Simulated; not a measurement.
Li₂Se (anti-fluorite, space group No. 225), plane-wave PAW LDA, all energies at zero smearing, with the estimated change up to a 700 eV cutoff added, with one set of potentials and settings (totals compare only within such a set). Cell of 3 atoms (2 Li, 1 Se): -5790.467 eV.

```tsv
element	reference phase	E (eV/atom)
Li	P6_3/mmc, 2 atoms in the cell	-201.6436
Se	P3_121, 3 atoms in the cell	-5383.2604
```

Formation energy per atom, worked out: (-5790.467 − 2×(-201.6436) − 1×(-5383.2604))/3 = -1.306 eV/atom (-126 kJ per mol of atoms), at 0 K, without zero-point energy or fitted corrections.

Measured, for comparison: ΔH_f (eV/atom) -1.45 [room temperature; 298 K; as given in Yubo Zhang, Daniil A. Kitchaev, Julia Yang et al., npj Computational Materials (2018), doi:10.1038/s41524-018-0065-z] against -1.31. The calculation is for a static lattice.

Space group Fm-3m (anti-fluorite). The LDA relaxation kept the symmetry of its start. The references are the lowest solids computed at this level, not always the standard phases.

Potentials: the later of the program's two PAW sets.
